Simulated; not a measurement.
**CH₃AlS: single points with varied inputs**

Aim: run CH₃AlS under a spread of inputs, and see what each costs and gives.

Computed with an electronic-structure code, Gaussian basis. Level: the settings change from run to run.

1 further run of the same task is left out (it didn't finish).

### 1 The molecule

An earlier PBE0-D4 in a triple-zeta def2 set relaxation fixed the geometry.

6 atoms, charge 0, spin multiplicity 1.

Atoms are counted from 1 here; the program's logs count them from 0.

Bond lengths: C1–Al2 1.913 Å, C1–S3 1.909 Å, C1–H4 1.087 Å, C1–H5 1.087 Å, Al2–S3 2.115 Å, Al2–H6 1.567 Å. Angles: Al2–C1–S3 67.2°, Al2–C1–H4 122.7°, Al2–C1–H5 122.7°, S3–C1–H4 111.1°, S3–C1–H5 111.1°, H4–C1–H5 111.3°, C1–Al2–S3 56.3°, C1–Al2–H6 155.5°, S3–Al2–H6 148.2°, C1–S3–Al2 56.5°.

### 2 LC-wPBE/aug-cc-pVDZ

Set apart from the defaults: multiplicity 3, relativity set to scalar.

Contents of in.yaml:

```yaml
crystal:
  periodic: [false, false, false]
  atoms:
    - {symbol: C, position_ang: [-0.232493, -0.185651, -0.764286]}
    - {symbol: Al, position_ang: [0.239766, 0.501582, 0.957014]}
    - {symbol: S, position_ang: [0.528854, -1.511881, 0.378437]}
    - {symbol: H, position_ang: [-1.254360, -0.440929, -1.033998]}
    - {symbol: H, position_ang: [0.382441, -0.029699, -1.647268]}
    - {symbol: H, position_ang: [0.377894, 1.602579, 2.064003]}
basis:
  gaussian: {orbitals: aug-cc-pVDZ}
magnetization: {spin_polarized: true, initial_magnetization: 2}
hamiltonian: {xc: {name: LC-wPBE}, pseudopotentials: {relativity: scalar}}
output: {forces: true}
```

Started as:

```sh
$ dft run in.yaml --threads 2 --pin off --events-out ev --progress --plain --max-ram 4352MiB
```

Log, cut to the lines that bear on the results:

```text
Functional definition: LC-wPBE
  name "LC-wPBE"
  cite "Vydrov & Scuseria, J. Chem. Phys. 125, 234109 (2006) doi:10.1063/1.2409292"
  cite "Heyd & Scuseria, J. Chem. Phys. 120, 7274 (2004) doi:10.1063/1.1668634"
  cite "Ernzerhof & Perdew, J. Chem. Phys. 109, 3313 (1998) doi:10.1063/1.476928"
  cite "Perdew, Burke & Ernzerhof, Phys. Rev. Lett. 77, 3865 (1996) doi:10.1103/PhysRevLett.77.3865"
  parent pbe
[...]
1082 factors; their error is unknown
559 factors; integrals over basis functions are off by at most 1.4e-5 eV
[...]
mean field -18544.90397923 eV, -681.5126510493 hartree, gradient 5.7e-6 eV, S^2 2.018563; 12 other end points of the search recorded, 0 dependent functions left out
[...]
reference -18544.90397925 eV, -681.5126510499 hartree; 20, 18 occupied and 84, 86 virtual orbitals, 1082 factors
Total energy: -18544.90397925 eV, -681.5126510499 hartree
Relativity: scalar
Atom 0 at    -0.232493    -0.185651    -0.764286 Å, force     0.337395    -0.171654     0.785344 eV/Å
Atom 1 at     0.239766     0.501582     0.957014 Å, force    -0.466303     3.898704     1.369360 eV/Å
Atom 2 at     0.528854    -1.511881     0.378437 Å, force    -0.023603    -2.738117    -1.899042 eV/Å
Atom 3 at    -1.254360    -0.440929    -1.033998 Å, force    -0.212383    -0.465334    -0.039213 eV/Å
Atom 4 at     0.382441    -0.029699    -1.647268 Å, force     0.310391    -0.334067    -0.235117 eV/Å
Atom 5 at     0.377894     1.602579     2.064003 Å, force     0.054504    -0.189532     0.018668 eV/Å
Dipole moment:    -0.025496    -0.431132    -0.357032 e Å
```

It took 22 s on 2 threads of Arm Neoverse V1, shared host; peak memory 0.33 GiB.

Largest force 4.158 eV/Å, dipole 2.69 D, ⟨S²⟩ 2.019.

### 3 B97/cc-pVTZ-DK

This run has charge +1, multiplicity 2, coordinates scaled by 1.05.

Contents of in.yaml:

```yaml
crystal:
  periodic: [false, false, false]
  atoms:
    - {symbol: C, position_ang: [-0.244118, -0.194933, -0.802501]}
    - {symbol: Al, position_ang: [0.251754, 0.526661, 1.004864]}
    - {symbol: S, position_ang: [0.555297, -1.587475, 0.397358]}
    - {symbol: H, position_ang: [-1.317078, -0.462976, -1.085698]}
    - {symbol: H, position_ang: [0.401563, -0.031184, -1.729632]}
    - {symbol: H, position_ang: [0.396789, 1.682708, 2.167203]}
basis:
  gaussian: {orbitals: cc-pVTZ-DK}
total_charge: 1
magnetization: {spin_polarized: true, initial_magnetization: 1}
hamiltonian: {xc: {name: B97}}
output: {forces: true}
```

Launched as before.

Log, cut to the lines that bear on the results:

```text
Functional definition: B97
  name "B97"
  cite "Becke, J. Chem. Phys. 107, 8554 (1997) doi:10.1063/1.475007"
[...]
      + integral(e_c_pw_opposite_spin*poly(b97_u_opposite, cos0, cos1, cos2))
915 factors; their error is unknown
[...]
mean field -18549.27327900 eV, -681.6732198544 hartree, gradient 2.6e-6 eV, S^2 0.755381; 7 other end points of the search recorded, 0 dependent functions left out
[...]
reference -18549.27330499 eV, -681.6732208094 hartree; 19, 18 occupied and 121, 122 virtual orbitals, 915 factors
Total energy: -18549.27330499 eV, -681.6732208094 hartree
Relativity: scalar
Atom 0 at    -0.244118    -0.194933    -0.802501 Å, force     0.731269    -0.409365    -0.148618 eV/Å
Atom 1 at     0.251754     0.526661     1.004864 Å, force    -0.696082     1.333311     0.417581 eV/Å
Atom 2 at     0.555297    -1.587475     0.397358 Å, force    -0.245035     0.214442    -1.272082 eV/Å
Atom 3 at    -1.317078    -0.462976    -1.085698 Å, force     1.128427     0.494047     0.677776 eV/Å
Atom 4 at     0.401563    -0.031184    -1.729632 Å, force    -0.840775    -0.742889     1.124763 eV/Å
Atom 5 at     0.396789     1.682708     2.167203 Å, force    -0.077805    -0.889546    -0.799420 eV/Å
Dipole moment:    -0.115429     0.411520     0.068362 e Å
```

It took 56 s on 2 threads of Arm Neoverse V1, shared host; peak memory 0.54 GiB.

Largest force 1.589 eV/Å, ⟨S²⟩ 0.755.

### 4 SVWN5/6-31G*

This run has atoms shaken by 0.03 Å, relativity set to none, high accuracy.

Contents of in.yaml:

```yaml
crystal:
  periodic: [false, false, false]
  atoms:
    - {symbol: C, position_ang: [-0.181965, -0.159662, -0.777767]}
    - {symbol: Al, position_ang: [0.273420, 0.514695, 0.941644]}
    - {symbol: S, position_ang: [0.545204, -1.528110, 0.398307]}
    - {symbol: H, position_ang: [-1.247114, -0.466607, -1.053109]}
    - {symbol: H, position_ang: [0.374565, -0.022032, -1.629166]}
    - {symbol: H, position_ang: [0.396760, 1.604049, 2.059657]}
basis:
  gaussian: {orbitals: "6-31G*"}
hamiltonian: {xc: {name: SVWN5}, pseudopotentials: {relativity: none}}
accuracy: high
output: {forces: true}
```

The command is unchanged.

Log, cut to the lines that bear on the results:

```text
Functional definition: SVWN5
  name "SVWN5"
  cite "Dirac, Proc. Camb. Phil. Soc. 26, 376 (1930) doi:10.1017/S0305004100016108"
  cite "Slater, Phys. Rev. 81, 385 (1951) doi:10.1103/PhysRev.81.385"
  cite "Vosko, Wilk & Nusair, Can. J. Phys. 58, 1200 (1980) doi:10.1139/p80-159"
[...]
1259 factors; integrals over basis functions are off by at most 3.8e-9 eV
[...]
mean field -18440.72776882 eV, -677.6842459299 hartree, gradient 1.3e-8 eV, S^2 0.000000; 0 other end points of the search recorded, 0 dependent functions left out
[...]
reference -18440.72777222 eV, -677.6842460547 hartree; 19, 19 occupied and 40, 40 virtual orbitals, 1259 factors
Total energy: -18440.72777222 eV, -677.6842460547 hartree
Atom 0 at    -0.181965    -0.159662    -0.777767 Å, force    -2.896951    -1.187302     2.040050 eV/Å
Atom 1 at     0.273420     0.514695     0.941644 Å, force    -0.027570    -0.071803     0.044272 eV/Å
Atom 2 at     0.545204    -1.528110     0.398307 Å, force     0.052898     0.246693    -0.194680 eV/Å
Atom 3 at    -1.247114    -0.466607    -1.053109 Å, force     1.045442     0.496939     0.310569 eV/Å
Atom 4 at     0.374565    -0.022032    -1.629166 Å, force     1.783946     0.340208    -2.408915 eV/Å
Atom 5 at     0.396760     1.604049     2.059657 Å, force     0.042235     0.175265     0.208703 eV/Å
Dipole moment:    -0.093653     0.449904     0.022495 e Å
```

Run time: 2.1 s. Hardware: 2 threads of Arm Neoverse V1, shared host.

Largest force 3.737 eV/Å, dipole 2.21 D.

### 5 RPBE/def2-mTZVPP

Set apart from the defaults: atoms shaken by 0.08 Å, density fitting with def2-universal-jkfit, high accuracy.

Contents of in.yaml:

```yaml
crystal:
  periodic: [false, false, false]
  atoms:
    - {symbol: C, position_ang: [-0.301759, -0.181024, -0.643391]}
    - {symbol: Al, position_ang: [0.337541, 0.356874, 0.997114]}
    - {symbol: S, position_ang: [0.499645, -1.606173, 0.393297]}
    - {symbol: H, position_ang: [-1.316741, -0.479000, -1.022849]}
    - {symbol: H, position_ang: [0.602809, -0.098533, -1.763054]}
    - {symbol: H, position_ang: [0.387731, 1.660662, 2.126130]}
basis:
  gaussian: {orbitals: def2-mTZVPP, fitting: {mean_field: def2-universal-jkfit}}
hamiltonian: {xc: {name: RPBE}}
accuracy: high
output: {forces: true}
```

Same command.

Log, cut to the lines that bear on the results:

```text
Functional definition: RPBE
  name "RPBE"
  cite "Hammer, Hansen & Nørskov, Phys. Rev. B 59, 7413 (1999) doi:10.1103/PhysRevB.59.7413"
  cite "Perdew, Burke & Ernzerhof, Phys. Rev. Lett. 77, 3865 (1996) doi:10.1103/PhysRevLett.77.3865"
[...]
385 factors; integrals over basis functions are off by at most 3.9e-1 eV
[...]
mean field -18515.72200819 eV, -680.4402333939 hartree, gradient 6.6e-8 eV, S^2 0.000000; 0 other end points of the search recorded, 0 dependent functions left out
[...]
reference -18515.72201161 eV, -680.4402335195 hartree; 19, 19 occupied and 64, 64 virtual orbitals, 385 factors
Total energy: -18515.72201161 eV, -680.4402335195 hartree
Atom 0 at    -0.301759    -0.181024    -0.643391 Å, force     1.647582    -0.652971    -5.163794 eV/Å
Atom 1 at     0.337541     0.356874     0.997114 Å, force     0.185198     3.148742     2.719088 eV/Å
Atom 2 at     0.499645    -1.606173     0.393297 Å, force     0.173569    -1.746962     0.078011 eV/Å
Atom 3 at    -1.316741    -0.479000    -1.022849 Å, force     0.842298     0.331161     0.193881 eV/Å
Atom 4 at     0.602809    -0.098533    -1.763054 Å, force    -2.951742     0.071746     3.033496 eV/Å
Atom 5 at     0.387731     1.660662     2.126130 Å, force     0.103095    -1.151717    -0.860681 eV/Å
Dipole moment:    -0.008340     0.319926     0.074450 e Å
```

Run time: 2 s. Hardware: 2 threads of Arm Neoverse V1, shared host.

Largest force 5.459 eV/Å, dipole 1.58 D.

### 6 revPBE/def2-TZVPD

This run has charge +1, multiplicity 2, restricted open-shell orbitals.

Contents of in.yaml:

```yaml
crystal:
  periodic: [false, false, false]
  atoms:
    - {symbol: C, position_ang: [-0.232493, -0.185651, -0.764286]}
    - {symbol: Al, position_ang: [0.239766, 0.501582, 0.957014]}
    - {symbol: S, position_ang: [0.528854, -1.511881, 0.378437]}
    - {symbol: H, position_ang: [-1.254360, -0.440929, -1.033998]}
    - {symbol: H, position_ang: [0.382441, -0.029699, -1.647268]}
    - {symbol: H, position_ang: [0.377894, 1.602579, 2.064003]}
basis:
  gaussian: {orbitals: def2-TZVPD}
total_charge: 1
magnetization: {spin_polarized: false, initial_magnetization: 1}
hamiltonian: {xc: {name: revPBE}}
```

Launched as before.

Log, cut to the lines that bear on the results:

```text
Functional definition: revPBE
  name "revPBE"
  cite "Zhang & Yang, Phys. Rev. Lett. 80, 890 (1998) doi:10.1103/PhysRevLett.80.890"
  cite "Perdew, Burke & Ernzerhof, Phys. Rev. Lett. 77, 3865 (1996) doi:10.1103/PhysRevLett.77.3865"
[...]
884 factors; their error is unknown
[...]
mean field -18506.28564438 eV, -680.0934534199 hartree, gradient 2.4e-6 eV, S^2 0.750000; 4 other end points of the search recorded, 0 dependent functions left out
reference -18506.28569336 eV, -680.0934552201 hartree; 19, 18 occupied and 134, 135 virtual orbitals, 884 factors
Total energy: -18506.28569336 eV, -680.0934552201 hartree
```

Wall time 15 s (2 threads of Arm Neoverse V1, shared host); peak memory 0.39 GiB.

### 7 wB97X/cc-pVDZ

in.yaml: that of step 6 with these lines changed.

```diff
@@ -10,5 +10,4 @@
 basis:
-  gaussian: {orbitals: def2-TZVPD}
-total_charge: 1
-magnetization: {spin_polarized: false, initial_magnetization: 1}
-hamiltonian: {xc: {name: revPBE}}
+  gaussian: {orbitals: cc-pVDZ}
+hamiltonian: {xc: {name: wB97X}}
+output: {forces: true}
```

The command is unchanged.

Log, cut to the lines that bear on the results:

```text
Functional definition: wB97X
  name "wB97X"
  cite "Chai & Head-Gordon, J. Chem. Phys. 128, 084106 (2008) doi:10.1063/1.2834918"
  cite "Becke, J. Chem. Phys. 107, 8554 (1997) doi:10.1063/1.475007"
[...]
  # The coefficients of nought are those of the uniform gas.
[...]
      + exact_x_lr(omega)
[...]
      + integral(e_c_pw_opposite_spin*poly(b97_u_opposite, 1, cos1, cos2, cos3, cos4))
635 factors; integrals over basis functions are off by at most 1.1e-3 eV
216 factors; integrals over basis functions are off by at most 9.7e-6 eV
[...]
mean field -18517.19491271 eV, -680.4943616366 hartree, gradient 3.4e-5 eV, S^2 0.000000; 0 other end points of the search recorded, 0 dependent functions left out
[...]
reference -18517.19488223 eV, -680.4943605165 hartree; 19, 19 occupied and 46, 46 virtual orbitals, 635 factors
Total energy: -18517.19488223 eV, -680.4943605165 hartree
Atom 0 at    -0.232493    -0.185651    -0.764286 Å, force     0.053607    -0.003921     0.140543 eV/Å
Atom 1 at     0.239766     0.501582     0.957014 Å, force    -0.005502     0.388879     0.246111 eV/Å
Atom 2 at     0.528854    -1.511881     0.378437 Å, force     0.081232    -0.377025    -0.036037 eV/Å
Atom 3 at    -1.254360    -0.440929    -1.033998 Å, force    -0.327859    -0.071616    -0.083408 eV/Å
Atom 4 at     0.382441    -0.029699    -1.647268 Å, force     0.194976     0.059735    -0.279299 eV/Å
Atom 5 at     0.377894     1.602579     2.064003 Å, force     0.003546     0.003949     0.012089 eV/Å
Dipole moment:    -0.093308     0.508430     0.091887 e Å
```

Wall time 3 s (2 threads of Arm Neoverse V1, shared host).

Largest force 0.460 eV/Å, dipole 2.52 D.

### 8 B2GP-PLYP/cc-pVTZ-DK

This run has atoms shaken by 0.15 Å, a grid of angular degree 47, the search for lower states set to light.

Contents of in.yaml:

```yaml
crystal:
  periodic: [false, false, false]
  atoms:
    - {symbol: C, position_ang: [-0.207574, 0.033053, -0.930712]}
    - {symbol: Al, position_ang: [0.053649, 0.540060, 0.929936]}
    - {symbol: S, position_ang: [0.461934, -1.756207, 0.441333]}
    - {symbol: H, position_ang: [-1.508336, -0.389311, -0.886700]}
    - {symbol: H, position_ang: [0.442362, -0.277074, -1.770797]}
    - {symbol: H, position_ang: [0.327250, 1.498222, 1.975605]}
basis:
  gaussian: {orbitals: cc-pVTZ-DK, final_grid: {core_spheres: 20, valence_spheres: 16, degree: 47}}
hamiltonian: {xc: {name: B2GP-PLYP}}
scf: {lower_state_search: light}
output: {forces: true}
```

Launched as before.

Log, cut to the lines that bear on the results:

```text
Functional definition: B2GP-PLYP
  name "B2GP-PLYP"
  cite "Karton, Tarnopolsky, Lamère, Schatz & Martin, J. Phys. Chem. A 112, 12868 (2008) doi:10.1021/jp801805p"
  cite "Becke, Phys. Rev. A 38, 3098 (1988) doi:10.1103/PhysRevA.38.3098"
  cite "Lee, Yang & Parr, Phys. Rev. B 37, 785 (1988) doi:10.1103/PhysRevB.37.785"
[...]
812 factors; integrals over basis functions are off by at most 9.5e-4 eV
[...]
mean field -18543.51610391 eV, -681.4616475721 hartree, gradient 7.5e-6 eV, S^2 0.000000; 0 other end points of the search recorded, 0 dependent functions left out
11 core orbitals not correlated: weight in the atoms' cores, before any rotation towards them, 1.000 or more for the frozen orbitals, at most 0.000 for the correlated occupied ones
reference -18543.51621778 eV, -681.4616517568 hartree; 8, 8 occupied and 121, 121 virtual orbitals, 812 factors
second order -13.90408263 eV of doubles, -0.00000000 eV of singles
[...]
Total energy: -18548.52168753 eV, -681.6455993772 hartree
Relativity: scalar
Atom 0 at    -0.207574     0.033053    -0.930712 Å, force    -3.278743    -2.856697     1.729040 eV/Å
Atom 1 at     0.053649     0.540060     0.929936 Å, force     0.839742    -3.984758    -2.572046 eV/Å
Atom 2 at     0.461934    -1.756207     0.441333 Å, force    -0.863624     3.359351     0.014808 eV/Å
Atom 3 at    -1.508336    -0.389311    -0.886700 Å, force     4.224855     1.348054    -1.046748 eV/Å
Atom 4 at     0.442362    -0.277074    -1.770797 Å, force    -1.030641     0.599424     0.364930 eV/Å
Atom 5 at     0.327250     1.498222     1.975605 Å, force     0.108412     1.534626     1.510016 eV/Å
Dipole moment:    -0.242007     0.725439     0.095500 e Å
```

It took 14 s on 2 threads of Arm Neoverse V1, shared host; peak memory 0.32 GiB.

Largest force 4.817 eV/Å, dipole 3.70 D.

### 9 SVWN5/cc-pVTZ

This run has multiplicity 3, atoms shaken by 0.03 Å, the search for lower states set to off.

Contents of in.yaml:

```yaml
crystal:
  periodic: [false, false, false]
  atoms:
    - {symbol: C, position_ang: [-0.284540, -0.241978, -0.796421]}
    - {symbol: Al, position_ang: [0.242756, 0.517358, 0.956517]}
    - {symbol: S, position_ang: [0.495080, -1.467162, 0.371127]}
    - {symbol: H, position_ang: [-1.244434, -0.429146, -1.027604]}
    - {symbol: H, position_ang: [0.428791, -0.040411, -1.668823]}
    - {symbol: H, position_ang: [0.353729, 1.556756, 2.069041]}
basis:
  gaussian: {orbitals: cc-pVTZ}
magnetization: {spin_polarized: true, initial_magnetization: 2}
hamiltonian: {xc: {name: SVWN5}}
scf: {lower_state_search: off}
```

Same command.

Log, cut to the lines that bear on the results:

```text
Functional definition: SVWN5
  name "SVWN5"
  cite "Dirac, Proc. Camb. Phil. Soc. 26, 376 (1930) doi:10.1017/S0305004100016108"
  cite "Slater, Phys. Rev. 81, 385 (1951) doi:10.1103/PhysRev.81.385"
  cite "Vosko, Wilk & Nusair, Can. J. Phys. 58, 1200 (1980) doi:10.1139/p80-159"
[...]
885 factors; their error is unknown
[...]
mean field -18439.25297720 eV, -677.6300483374 hartree, gradient 2.9e-6 eV, S^2 2.004375; 0 other end points of the search recorded, 0 dependent functions left out
reference -18439.25301174 eV, -677.6300496069 hartree; 20, 18 occupied and 120, 122 virtual orbitals, 885 factors
Total energy: -18439.25301174 eV, -677.6300496069 hartree
Checks for a lower state left out: stability, starts, cluster_reference, orbital_swaps, neighbouring_geometries, increment
```

It took 1.1 s on 2 threads of Arm Neoverse V1, shared host.

⟨S²⟩ 2.004.

### 10 r2SCANh/cc-pVTZ

Set apart from the defaults: multiplicity 3, restricted open-shell orbitals, a grid of angular degree 11, the search for lower states set to off.

Contents of in.yaml:

```yaml
crystal:
  periodic: [false, false, false]
  atoms:
    - {symbol: C, position_ang: [-0.232493, -0.185651, -0.764286]}
    - {symbol: Al, position_ang: [0.239766, 0.501582, 0.957014]}
    - {symbol: S, position_ang: [0.528854, -1.511881, 0.378437]}
    - {symbol: H, position_ang: [-1.254360, -0.440929, -1.033998]}
    - {symbol: H, position_ang: [0.382441, -0.029699, -1.647268]}
    - {symbol: H, position_ang: [0.377894, 1.602579, 2.064003]}
basis:
  gaussian: {orbitals: cc-pVTZ, final_grid: {core_spheres: 5, valence_spheres: 4, degree: 11}}
magnetization: {spin_polarized: false, initial_magnetization: 2}
hamiltonian: {xc: {name: r2SCANh}}
scf: {lower_state_search: off}
```

Same command.

Log, cut to the lines that bear on the results:

```text
Functional definition: r2SCANh
  name "r2SCANh"
  cite "Bursch, Neugebauer, Ehlert & Grimme, J. Chem. Phys. 156, 134105 (2022) doi:10.1063/5.0086040"
  cite "Furness, Kaplan, Ning, Perdew & Sun, J. Phys. Chem. Lett. 11, 8208 (2020) doi:10.1021/acs.jpclett.0c02405"
  cite "Furness, Kaplan, Ning, Perdew & Sun, J. Phys. Chem. Lett. 11, 9248 (2020) doi:10.1021/acs.jpclett.0c03077"
  parent r2scan
[...]
885 factors; their error is unknown
[...]
mean field -18512.87165631 eV, -680.3354848943 hartree, gradient 1.4e-6 eV, S^2 2.000000; 0 other end points of the search recorded, 0 dependent functions left out
reference -18512.87167395 eV, -680.3354855427 hartree; 20, 18 occupied and 120, 122 virtual orbitals, 885 factors
Total energy: -18512.87167395 eV, -680.3354855427 hartree
Checks for a lower state left out: stability, starts, cluster_reference, orbital_swaps, neighbouring_geometries, increment
```

Wall time 2.8 s (2 threads of Arm Neoverse V1, shared host); peak memory 0.29 GiB.

### 11 The runs in one table

| level | charge | multiplicity | geometry | functions | energy (eV) | time |
| --- | --- | --- | --- | --- | --- | --- |
| LC-wPBE/aug-cc-pVDZ | 0 | 3 | relaxed | 104 | -18544.904 | 22 s |
| B97/cc-pVTZ-DK | 1 | 2 | scaled | 140 | -18549.273 | 56 s |
| SVWN5/6-31G* | 0 | 1 | shaken | 59 | -18440.728 | 2.1 s |
| RPBE/def2-mTZVPP | 0 | 1 | shaken | 83 | -18515.722 | 2 s |
| revPBE/def2-TZVPD | 1 | 2 | relaxed | 153 | -18506.286 | 15 s |
| wB97X/cc-pVDZ | 0 | 1 | relaxed | 65 | -18517.195 | 3 s |
| B2GP-PLYP/cc-pVTZ-DK | 0 | 1 | shaken | 140 | -18548.522 | 14 s |
| SVWN5/cc-pVTZ | 0 | 3 | shaken | 140 | -18439.253 | 1.1 s |
| r2SCANh/cc-pVTZ | 0 | 3 | relaxed | 140 | -18512.872 | 2.8 s |

### 12 Outcome

```
quantity                 value
    runs                     9
quickest  SVWN5/cc-pVTZ, 1.1 s
 slowest  B97/cc-pVTZ-DK, 56 s
```

**Reading.** The runs differ in state or geometry as well as level, so their energies can't be set against each other. B97/cc-pVTZ-DK took 50 times as long as SVWN5/cc-pVTZ. The jobs differ in tasks and options as well as level. At the PBE0-D4/def2-TZVP geometry and in the same state, runs without warnings or point charges leave forces up to 0.46 eV/Å (wB97X/cc-pVDZ), against 5.5 eV/Å where the atoms were moved.
